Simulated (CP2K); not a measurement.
# DFTB2 run of P2 (diphosphorus)

What is the vertical ionisation energy of P2 (diphosphorus) at DFTB2? 

The calculation is run with CP2K 2026.2.

5 further runs of the same task are left out: 5 that didn't finish.

**Measured values to compare with.**

From NIST CCCBDB, for the gas: vertical ionisation energy 10.62 eV.

How close the calculation comes is told below.

## (1) The structure to begin with

The species is P2 (2 atoms), meant as a singlet with charge 0. SMILES: `P#P`. The bond length is the measured one.

Bond lengths: P1–P2 1.893 Å.

## (2) The energy at DFTB2

molecule.inp reads:

```
&GLOBAL
   PROJECT_NAME molecule
   RUN_TYPE ENERGY
   PRINT_LEVEL MEDIUM
&END GLOBAL

&FORCE_EVAL
   METHOD Quickstep
   &DFT
      ! Quickstep
      &QS
         METHOD DFTB
         EPS_DEFAULT 1.0E-10
         &DFTB
            SELF_CONSISTENT T
            &PARAMETER
               PARAM_FILE_PATH DFTB/scc
               PARAM_FILE_NAME scc_parameter
               UFF_FORCE_FIELD uff_table
            &END PARAMETER
         &END DFTB
      &END QS
      &POISSON
         PERIODIC NONE
         POISSON_SOLVER ANALYTIC
      &END POISSON
      &SCF
         SCF_GUESS ATOMIC
         EPS_SCF 1.0E-07
         MAX_SCF 50
         &OT
            MINIMIZER DIIS
            PRECONDITIONER FULL_ALL
         &END OT
         &OUTER_SCF
            EPS_SCF 1.0E-07
            MAX_SCF 8
         &END OUTER_SCF
      &END SCF
      &PRINT
         &MOMENTS
            PERIODIC F
            REFERENCE COM
            MAX_MOMENT 1
         &END MOMENTS
         &MO_CUBES
            NLUMO 3
            NHOMO -1
            WRITE_CUBE F
         &END MO_CUBES
         &HIRSHFELD OFF
         &END HIRSHFELD
      &END PRINT
   &END DFT
   ! structure
   &SUBSYS
      &CELL
         ABC 10 10 11.9
         PERIODIC NONE
      &END CELL
      &COORD
         SCALED T
         P    0.50000000   0.50000000   0.42044538
         P    0.50000000   0.50000000   0.57955462
      &END COORD
   &END SUBSYS
&END FORCE_EVAL
```

Command:

```bash
$ OMP_NUM_THREADS=1 cp2k.psmp -i molecule.inp > molecule.out 2>&1
```

Standard output:

```text
CP2K| version string:                                       CP2K version 2026.2
[...]
 GLOBAL| Method name                                                        CP2K
[...]
 GLOBAL| Run type                                                         ENERGY
[...]
                             - Atoms:                                          2
[...]
                             - Spherical basis functions:                     18
[...]
 Number of electrons:                                                         10
[...]
     1 OT DIIS     0.15E+00    0.0     0.19177227        -3.2554083693 -3.26E+00
[...]
    13 OT DIIS     0.15E+00    0.0     0.00000007        -3.5548964123 -2.26E-13
  *** SCF run converged in    13 steps ***
[...]
 TB_DIPOLE| Moment [Debye]          0.00000000       0.00000000       0.00000027
 TB_DIPOLE| Derivative [a.u.]       0.00000000       0.00000000       0.00000000
 *** WARNING in qs_scf_post_tb.F:608 :: Printing of MO cube files not ***
 *** implemented for TB methods.                                      ***
 ENERGY| Total FORCE_EVAL ( QS ) energy [hartree]             -3.554896412297719
[...]
```

It took 0.26 s on 1 thread of Arm Neoverse V2, shared host.

## (3) The doublet cation

job.inp reads:

```
&GLOBAL
    PROJECT_NAME job
    RUN_TYPE ENERGY
    PRINT_LEVEL MEDIUM
&END GLOBAL
&FORCE_EVAL
    METHOD QS
    &DFT
        CHARGE 1
        MULTIPLICITY 2
        SPIN_POLARIZED T
        ! Quickstep
        &QS
            METHOD DFTB
            EPS_DEFAULT 1.0E-10
            &DFTB
                SELF_CONSISTENT T
                &PARAMETER
                    PARAM_FILE_PATH DFTB/scc
                    PARAM_FILE_NAME scc_parameter
                    UFF_FORCE_FIELD uff_table
                &END PARAMETER
            &END DFTB
        &END QS
        &POISSON
            PERIODIC NONE
            POISSON_SOLVER ANALYTIC
        &END POISSON
        &SCF
            SCF_GUESS ATOMIC
            EPS_SCF 1.0E-07
            MAX_SCF 50
            &OT
                MINIMIZER DIIS
                PRECONDITIONER FULL_ALL
            &END OT
            &OUTER_SCF
                EPS_SCF 1.0E-07
                MAX_SCF 8
            &END OUTER_SCF
        &END SCF
        ! extra output
        &PRINT
            &MOMENTS
                PERIODIC F
                REFERENCE COM
                MAX_MOMENT 1
            &END MOMENTS
            &MO_CUBES
                NLUMO 3
                NHOMO -1
                WRITE_CUBE F
            &END MO_CUBES
            &HIRSHFELD OFF
            &END HIRSHFELD
        &END PRINT
    &END DFT
    ! structure
    &SUBSYS
        ! vacuum box
        &CELL
            ABC 10 10 11.9
            PERIODIC NONE
        &END CELL
        &COORD
            SCALED T
            P    0.50000000   0.50000000   0.42044538
            P    0.50000000   0.50000000   0.57955462
        &END COORD
    &END SUBSYS
&END FORCE_EVAL
```

Command:

```bash
$ OMP_NUM_THREADS=1 cp2k.psmp -i job.inp -o job.out
```

Standard output:

```text
CP2K| version string:                                       CP2K version 2026.2
[...]
 GLOBAL| Method name                                                        CP2K
[...]
 GLOBAL| Run type                                                         ENERGY
[...]
                             - Atoms:                                          2
[...]
                             - Spherical basis functions:                     18
[...]
 Number of electrons:                                                          5
[...]
     1 OT DIIS     0.15E+00    0.0     0.09509639        -2.8485692120 -2.85E+00
[...]
    12 OT DIIS     0.15E+00    0.0     0.00000004        -3.1515076928 -6.82E-10
  *** SCF run converged in    12 steps ***
[...]
 TB_DIPOLE| Moment [Debye]         -0.00000000      -0.00000000       0.00000093
 TB_DIPOLE| Derivative [a.u.]       0.00000000       0.00000000       0.00000000
 *** WARNING in qs_scf_post_tb.F:608 :: Printing of MO cube files not ***
 *** implemented for TB methods.                                      ***
 ENERGY| Total FORCE_EVAL ( QS ) energy [hartree]             -3.151507692849665
[...]
```

Wall time 0.84 s (1 thread of Arm Neoverse V2, shared host).

## (4) Outcome

Level: DFTB2.

```
                                             quantity        value
                             singlet P2: total energy  -3.55490 Eh
singlet P2: dipole moment (from atomic charges alone)       0.00 D
                         doublet cation: total energy  -3.15151 Eh
   vertical ionisation energy (to the doublet cation)    10.977 eV
```

**Reading.** Removing an electron at fixed nuclei costs 10.98 eV (253 kcal/mol). The measured vertical value is 10.62 eV (NIST CCCBDB): this level is 0.36 eV (3 %) too high.
